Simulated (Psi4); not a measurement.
# M06-L/def2-SVP run of C4H6 (methylenecyclopropane), part 2 of 2

Psi4 1.11. The steps go on from the part before.

## 3. The distorted shape, same level

File job.py:

```python
import psi4

psi4.set_memory('2200 MB')
psi4.set_num_threads(1)
psi4.set_output_file('c4h6.out', False)

m = psi4.geometry("""
C     -1.115291     1.009748    -0.971912
C     -0.135941     0.421338    -0.321942
C      0.690989    -0.764092    -0.130142
C      0.887309     0.494138     0.714108
H     -1.653261     0.497578    -1.762502
H     -1.415731     2.025438    -0.737672
H      0.122140    -1.892780     0.496620
H      1.447779    -0.997292    -0.872242
H      1.773849     1.092418     0.529908
H      0.579499     0.457438     1.754168
units angstrom
symmetry c1
""")

psi4.set_options({
    'puream': True,
    'e_convergence': 1e-09,
    'd_convergence': 1e-08,
    'scf_type': 'pk',
    'dft_radial_points': 99,
    'dft_spherical_points': 590,
})

e_tot, wfn = psi4.gradient('m06-l/def2-SVP', return_wfn=True)
psi4.oeprop(wfn, 'DIPOLE', 'WIBERG_LOWDIN_INDICES', 'QUADRUPOLE')
print('gradient / Eh bohr^-1')
print(e_tot.np.round(6))
print(f'energy = {wfn.energy():.10f} Eh')
```

On the command line:

```
$ python job.py
```

c4h6.out:

```text
Psi4 1.11 release

gradient() will perform analytic gradient computation.

   => Loading Basis Set <=

    Name: DEF2-SVP
    Role: ORBITAL
    Keyword: BASIS

         ---------------------------------------------------------
                                   SCF
                              RKS Reference
                        1 Threads,   2098 MiB Core
         ---------------------------------------------------------

  ==> Geometry <==

    Molecular point group: c1
    Full point group: C1

    Geometry (in Angstrom), charge = 0, multiplicity = 1:

       Center              X                  Y                   Z               Mass
    ------------   -----------------  -----------------  -----------------  -----------------
         C           -1.203839044104     0.729886890465    -0.803262220587    12.000000000000
         C           -0.224489044104     0.141476890465    -0.153292220587    12.000000000000
         C            0.602440955896    -1.043953109535     0.038507779413    12.000000000000
         C            0.798760955896     0.214276890465     0.882757779413    12.000000000000
         H           -1.741809044104     0.217716890465    -1.593852220587     1.007825032230
         H           -1.504279044104     1.745576890465    -0.569022220587     1.007825032230
         H            0.033591955896    -2.172641109535     0.665269779413     1.007825032230
         H            1.359230955896    -1.277153109535    -0.703592220587     1.007825032230
         H            1.685300955896     0.812556890465     0.698557779413     1.007825032230
         H            0.490950955896     0.177576890465     1.922817779413     1.007825032230

  Running in c1 symmetry.

  Rotational constants: A =      0.63453  B =      0.22910  C =      0.18260 [cm^-1]
  Rotational constants: A =  19022.79251  B =   6868.17607  C =   5474.09147 [MHz]
  Nuclear repulsion =  108.714692115461602

  Charge       = 0
  Multiplicity = 1
  Electrons    = 30
  Nalpha       = 15
  Nbeta        = 15

  ==> Algorithm <==

  SCF Algorithm Type is PK.
  DIIS enabled.
  MOM disabled.
  Fractional occupation disabled.
  Guess Type is SAD.
  Energy threshold   = 1.00e-09
  Density threshold  = 1.00e-08
  Integral threshold = 1.00e-12

  ==> Primary Basis <==

  Basis Set: DEF2-SVP
    Blend: DEF2-SVP
    Number of shells: 42
    Number of basis functions: 86
    Number of Cartesian functions: 90
    Spherical Harmonics?: true
    Max angular momentum: 2

  ==> DFT Potential <==

   => LibXC <=

    Version 7.1.2

   => Composite Functional: M06-L <=

    M06-L Meta-GGA XC Functional

    Deriv               =              1
    GGA                 =           TRUE
    Meta                =           TRUE

    Exchange Hybrid     =          FALSE
    MP2 Hybrid          =          FALSE

   => Exchange Functionals <=

    1.0000   XC_MGGA_X_M06_L

   => Correlation Functionals <=

    1.0000   XC_MGGA_C_M06_L

   => LibXC Density Thresholds  <==

    XC_MGGA_C_M06_L:  1.00E-12
    XC_MGGA_X_M06_L:  1.00E-15

   => Molecular Quadrature <=

    Radial Scheme          =       TREUTLER
    Pruning Scheme         =           NONE
    Nuclear Scheme         =       TREUTLER

    Blocking Scheme        =         OCTREE
    BS radius alpha        =              1
    Pruning alpha          =              1
    Radial Points          =             99
    Spherical Points       =            590
    Total Points           =         550299
    Total Blocks           =           3924
    Max Points             =            256
    Max Functions          =             86
    Weights Tolerance      =       1.00E-15

  ==> Integral Setup <==

  Using in-core PK algorithm.
   Calculation information:
      Number of atoms:                  10
      Number of AO shells:              42
      Number of primitives:             78
      Number of atomic orbitals:        90
      Number of basis functions:        86

      Integral cutoff                 1.00e-12
      Number of threads:                 1

  Performing in-core PK
  Using 13998822 doubles for integral storage.
  We computed 399069 shell quartets total.
  Whereas there are 408156 unique shell quartets.

  ==> DiskJK: Disk-Based J/K Matrices <==

    J tasked:                  Yes
    K tasked:                   No
    wK tasked:                  No
    Memory [MiB]:              417
    Schwarz Cutoff:          1E-12

  Cached 33.3% of DFT collocation blocks in 0.961 [GiB].

  Minimum eigenvalue in the overlap matrix is 1.6819114991E-03.
  Reciprocal condition number of the overlap matrix is 2.8242416211E-04.
    Using symmetric orthogonalization.

  ==> Pre-Iterations <==

  SCF Guess: Superposition of Atomic Densities via on-the-fly atomic UHF (no occupation information).

   -------------------------
    Irrep   Nso     Nmo
   -------------------------
     A         86      86
   -------------------------
    Total      86      86
   -------------------------

  ==> Iterations <==

                        Total Energy        Delta E     RMS |[F,P]|

   @RKS iter SAD:  -155.35638020826678   -1.55356e+02   0.00000e+00
   @RKS iter   1:  -155.39851942125341   -4.21392e-02   9.17761e-03 ADIIS/DIIS
   @RKS iter   2:  -155.01561498035835    3.82904e-01   1.31449e-02 ADIIS/DIIS
   @RKS iter   3:  -155.78141717416023   -7.65802e-01   1.84147e-03 ADIIS/DIIS
   @RKS iter   4:  -155.78685056320816   -5.43339e-03   1.43826e-03 ADIIS/DIIS
   @RKS iter   5:  -155.79531632606279   -8.46576e-03   1.59242e-04 ADIIS/DIIS
   @RKS iter   6:  -155.79540749042562   -9.11644e-05   8.19776e-05 DIIS
   @RKS iter   7:  -155.79543369258096   -2.62022e-05   1.67835e-05 DIIS
   @RKS iter   8:  -155.79543501463337   -1.32205e-06   2.68879e-06 DIIS
   @RKS iter   9:  -155.79543504457405   -2.99407e-08   8.99750e-07 DIIS
   @RKS iter  10:  -155.79543504766832   -3.09427e-09   3.85423e-07 DIIS
   @RKS iter  11:  -155.79543504823516   -5.66843e-10   6.22537e-08 DIIS
   @RKS iter  12:  -155.79543504825062   -1.54614e-11   9.13358e-09 DIIS
  Energy and wave function converged.

  ==> Post-Iterations <==

   Electrons on quadrature grid:
      Ntotal   =   30.0000000346 ; deviation = 3.463e-08

    Orbital Energies [Eh]
    ---------------------

    Doubly Occupied:

       1A    -10.091572     2A    -10.071507     3A    -10.069456
       4A    -10.056494     5A     -0.825777     6A     -0.674715
       7A     -0.556713     8A     -0.488311     9A     -0.436069
      10A     -0.423273    11A     -0.395678    12A     -0.318960
      13A     -0.282906    14A     -0.263196    15A     -0.236371

    Virtual:

      16A     -0.034251    17A      0.047270    18A      0.096799
      19A      0.104533    20A      0.112862    21A      0.128400
      22A      0.170716    23A      0.182978    24A      0.227216
      25A      0.259413    26A      0.316362    27A      0.348945
      28A      0.445642    29A      0.450506    30A      0.455393
      31A      0.462723    32A      0.511845    33A      0.533858
      34A      0.545693    35A      0.589801    36A      0.614944
      37A      0.625254    38A      0.630573    39A      0.638307
      40A      0.671047    41A      0.682517    42A      0.685259
      43A      0.720019    44A      0.751530    45A      0.852087
      46A      0.862206    47A      0.943757    48A      1.160497
      49A      1.170405    50A      1.209981    51A      1.280485
      52A      1.415167    53A      1.461393    54A      1.494365
      55A      1.546767    56A      1.566162    57A      1.593815
      58A      1.644109    59A      1.668960    60A      1.679091
      61A      1.721579    62A      1.753422    63A      1.814815
      64A      1.872605    65A      1.893531    66A      1.924291
      67A      2.040711    68A      2.077189    69A      2.117376
      70A      2.151914    71A      2.198344    72A      2.235859
      73A      2.305062    74A      2.357478    75A      2.453530
      76A      2.482723    77A      2.531750    78A      2.609399
      79A      2.684745    80A      2.751452    81A      2.879461
      82A      2.930707    83A      2.965340    84A      3.011237
      85A      3.133226    86A      3.322093

    Final Occupation by Irrep:
              A
    DOCC [    15 ]
    NA   [    15 ]
    NB   [    15 ]

  @RKS Final Energy:  -155.79543504825062

   => Energetics <=

    Nuclear Repulsion Energy =            108.7146921154616024
    One-Electron Energy =                -423.0207594258907875
    Two-Electron Energy =                 182.3176411435445061
    DFT Exchange-Correlation Energy =     -23.8070088813659737
    Empirical Dispersion Energy =           0.0000000000000000
    VV10 Nonlocal Energy =                  0.0000000000000000
    Total Energy =                       -155.7954350482506243

Computation Completed

Properties will be evaluated at   0.000000,   0.000000,   0.000000 [a0]

Properties computed using the SCF density matrix

 Multipole Moments:

 ------------------------------------------------------------------------------------
     Multipole            Electronic (a.u.)      Nuclear  (a.u.)        Total (a.u.)
 ------------------------------------------------------------------------------------

 L = 1.  Multiply by 2.5417464519 to convert [e a0] to [Debye]
 Dipole X            :         -0.1851433            0.3027902            0.1176469
 Dipole Y            :          0.4967235           -0.4653286            0.0313949
 Dipole Z            :         -0.3378307            0.3939047            0.0560740
 Magnitude           :                                                    0.1340549

 ------------------------------------------------------------------------------------

	total time  =         61 seconds =       1.02 minutes

         ------------------------------------------------------------
                                   SCF GRAD
         ------------------------------------------------------------

  ==> Geometry <==

    Molecular point group: c1
    Full point group: C1

    Geometry (in Angstrom), charge = 0, multiplicity = 1:

       Center              X                  Y                   Z               Mass
    ------------   -----------------  -----------------  -----------------  -----------------
         C           -1.203839044104     0.729886890465    -0.803262220587    12.000000000000
         C           -0.224489044104     0.141476890465    -0.153292220587    12.000000000000
         C            0.602440955896    -1.043953109535     0.038507779413    12.000000000000
         C            0.798760955896     0.214276890465     0.882757779413    12.000000000000
         H           -1.741809044104     0.217716890465    -1.593852220587     1.007825032230
         H           -1.504279044104     1.745576890465    -0.569022220587     1.007825032230
         H            0.033591955896    -2.172641109535     0.665269779413     1.007825032230
         H            1.359230955896    -1.277153109535    -0.703592220587     1.007825032230
         H            1.685300955896     0.812556890465     0.698557779413     1.007825032230
         H            0.490950955896     0.177576890465     1.922817779413     1.007825032230

  Nuclear repulsion =  108.714692115461602

  ==> Basis Set <==

  Basis Set: DEF2-SVP
    Blend: DEF2-SVP
    Number of shells: 42
    Number of basis functions: 86
    Number of Cartesian functions: 90
    Spherical Harmonics?: true
    Max angular momentum: 2

  ==> DirectJKGrad: Integral-Direct SCF Gradients <==

    Gradient:                    1
    J tasked:                  Yes
    K tasked:                   No
    wK tasked:                  No
    Integrals threads:           1
    Schwarz Cutoff:          1E-12

  ==> DFT Potential <==

   => LibXC <=

    Version 7.1.2

   => Composite Functional: M06-L <=

    M06-L Meta-GGA XC Functional

    Deriv               =              1
    GGA                 =           TRUE
    Meta                =           TRUE

    Exchange Hybrid     =          FALSE
    MP2 Hybrid          =          FALSE

   => Exchange Functionals <=

    1.0000   XC_MGGA_X_M06_L

   => Correlation Functionals <=

    1.0000   XC_MGGA_C_M06_L

   => LibXC Density Thresholds  <==

    XC_MGGA_C_M06_L:  1.00E-12
    XC_MGGA_X_M06_L:  1.00E-15

   => Molecular Quadrature <=

    Radial Scheme          =       TREUTLER
    Pruning Scheme         =           NONE
    Nuclear Scheme         =       TREUTLER

    Blocking Scheme        =         OCTREE
    BS radius alpha        =              1
    Pruning alpha          =              1
    Radial Points          =             99
    Spherical Points       =            590
    Total Points           =         550299
    Total Blocks           =           3924
    Max Points             =            256
    Max Functions          =             86
    Weights Tolerance      =       1.00E-15

  -Total Gradient:
     Atom            X                  Y                   Z
    ------   -----------------  -----------------  -----------------
       1        0.004495057003    -0.003007696144     0.003296518985
       2       -0.008331903188     0.011400098069    -0.006663563762
       3        0.039719149141     0.054334214344    -0.043464533714
       4        0.004223087853     0.009069911635     0.005360327895
       5        0.003620656919     0.002412418343     0.003940991272
       6        0.001809467512    -0.005653547473    -0.000408187586
       7       -0.037180484470    -0.070904855320     0.041063529688
       8       -0.003471044427     0.006875656718     0.003229626399
       9       -0.006127870513    -0.003435142440    -0.000065162811
      10        0.001245545232    -0.001101338356    -0.006303399811

	total time  =          9 seconds =       0.15 minutes

Properties will be evaluated at   0.000000,   0.000000,   0.000000 [a0]
OEProp: No title given, name of density matrix used for the following properties is 'SCF density'

 Multipole Moments:

 ------------------------------------------------------------------------------------
     Multipole            Electronic (a.u.)      Nuclear  (a.u.)        Total (a.u.)
 ------------------------------------------------------------------------------------

 L = 1.  Multiply by 2.5417464519 to convert [e a0] to [Debye]
 Dipole X            :         -0.1851433            0.3027902            0.1176469
 Dipole Y            :          0.4967235           -0.4653286            0.0313949
 Dipole Z            :         -0.3378307            0.3939047            0.0560740
 Magnitude           :                                                    0.1340549

 L = 2.  Multiply by 1.3450342976 to convert [e a0^2] to [Debye ang]
 Quadrupole XX       :       -108.4263616           90.0984342          -18.3279273
 Quadrupole XY       :         41.3053829          -41.3048767            0.0005062
 Quadrupole XZ       :        -54.1298061           54.2722536            0.1424476
 Quadrupole YY       :        -90.8059915           72.3809510          -18.4250405
 Quadrupole YZ       :         13.5369882          -13.3277628            0.2092254
 Quadrupole ZZ       :        -77.8963797           59.5790219          -18.3173578
 Traceless XX        :        -16.0501173           16.0789652            0.0288479
 Traceless YY        :          1.5702528           -1.6385180           -0.0682653
 Traceless ZZ        :         14.4798645          -14.4404472            0.0394174

 ------------------------------------------------------------------------------------

  Wiberg Bond Indices using Orthogonal Lowdin Orbitals:

  Irrep: 1 Size: 10 x 10

                 1                   2                   3                   4                   5

    1     0.00000000000000     1.95918785162746     0.07760389017342     0.08080545955141     0.95332969252071
    2     1.95918785162746     0.00000000000000     1.10282423489011     1.07070821835957     0.07832276565220
    3     0.07760389017342     1.10282423489011     0.00000000000000     1.03613333817165     0.00785920075207
    4     0.08080545955141     1.07070821835957     1.03613333817165     0.00000000000000     0.01983865549243
    5     0.95332969252071     0.07832276565220     0.00785920075207     0.01983865549243     0.00000000000000
    6     0.95382459519472     0.07805182886098     0.02046921746116     0.00775153596904     0.03226062515322
    7     0.03524283135397     0.03227971445026     0.88677557793979     0.03209026638598     0.00169605090670
    8     0.01877370277478     0.04662109766620     0.95685745347026     0.04223370633892     0.00114860860875
    9     0.02157815294567     0.04435988785266     0.03958978275305     0.94189341861898     0.00119318440867
   10     0.02183068800348     0.04415759203897     0.03975599908210     0.94199289761232     0.00117303337458

                 6                   7                   8                   9                  10

    1     0.95382459519472     0.03524283135397     0.01877370277478     0.02157815294567     0.02183068800348
    2     0.07805182886098     0.03227971445026     0.04662109766620     0.04435988785266     0.04415759203897
    3     0.02046921746116     0.88677557793979     0.95685745347026     0.03958978275305     0.03975599908210
    4     0.00775153596904     0.03209026638598     0.04223370633892     0.94189341861898     0.94199289761232
    5     0.03226062515322     0.00169605090670     0.00114860860875     0.00119318440867     0.00117303337458
    6     0.00000000000000     0.00132415987323     0.00115112764588     0.00116080802943     0.00107318692072
    7     0.00132415987323     0.00000000000000     0.02221035357581     0.00948825756723     0.00849251911512
    8     0.00115112764588     0.02221035357581     0.00000000000000     0.00620126591572     0.00677456583670
    9     0.00116080802943     0.00948825756723     0.00620126591572     0.00000000000000     0.03333358901938
   10     0.00107318692072     0.00849251911512     0.00677456583670     0.03333358901938     0.00000000000000

  Atomic Valences:

 #  #
 Irrep: 1
      1:    4.122176864145629
      2:    4.456513191398396
      3:    4.167868694693612
      4:    4.173447496500295
      5:    1.096821816869320
      6:    1.097067085108378
      7:    1.029599731168080
      8:    1.101971881833005
      9:    1.098798347110794
     10:    1.098584071003360
```

The script printed:

```text
gradient / Eh bohr^-1
[[ 4.4950e-03 -3.0080e-03  3.2970e-03]
 [-8.3320e-03  1.1400e-02 -6.6640e-03]
 [ 3.9719e-02  5.4334e-02 -4.3465e-02]
 [ 4.2230e-03  9.0700e-03  5.3600e-03]
 [ 3.6210e-03  2.4120e-03  3.9410e-03]
 [ 1.8090e-03 -5.6540e-03 -4.0800e-04]
 [-3.7180e-02 -7.0905e-02  4.1064e-02]
 [-3.4710e-03  6.8760e-03  3.2300e-03]
 [-6.1280e-03 -3.4350e-03 -6.5000e-05]
 [ 1.2460e-03 -1.1010e-03 -6.3030e-03]]
energy = -155.7954350483 Eh
```

It took 72 s on 1 thread of Intel Xeon at 2.60GHz (Ice Lake), shared host; peak memory 1.3 GiB.

## 4. What came out

This closing draws on all 2 parts.

Level: M06-L/def2-SVP.

| quantity | value |
| --- | --- |
| first shape: total energy | -155.83137 Eh |
| first shape: dipole moment | 0.42 D |
| first shape: HOMO energy | -6.40 eV |
| first shape: LUMO energy | -0.50 eV |
| first shape: HOMO–LUMO gap | 5.90 eV |
| first shape: largest force on an atom | 0.592 eV/Å |
| distorted shape: total energy | -155.79544 Eh |
| distorted shape: dipole moment | 0.34 D |
| distorted shape: HOMO energy | -6.43 eV |
| distorted shape: LUMO energy | -0.93 eV |
| distorted shape: HOMO–LUMO gap | 5.50 eV |
| distorted shape: largest force on an atom | 4.627 eV/Å |
| energy change with the C3–H7 bond stretched from 1.085 to 1.411 Å | 0.978 eV |

With the C3–H7 bond stretched from 1.085 to 1.411 Å the energy rises by 0.98 eV (22.5 kcal/mol). The first shape isn't relaxed at this level, so the change isn't measured from a minimum. The largest force (first shape) is 0.59 eV/Å: the shape isn't a stationary point for this species at this level. Mulliken charges (first shape) run from -0.14 on C1 to +0.08 on H9. The measured dipole moment is 0.40 D (NIST CCCBDB); the computed value is 0.02 D (4 %) too high.
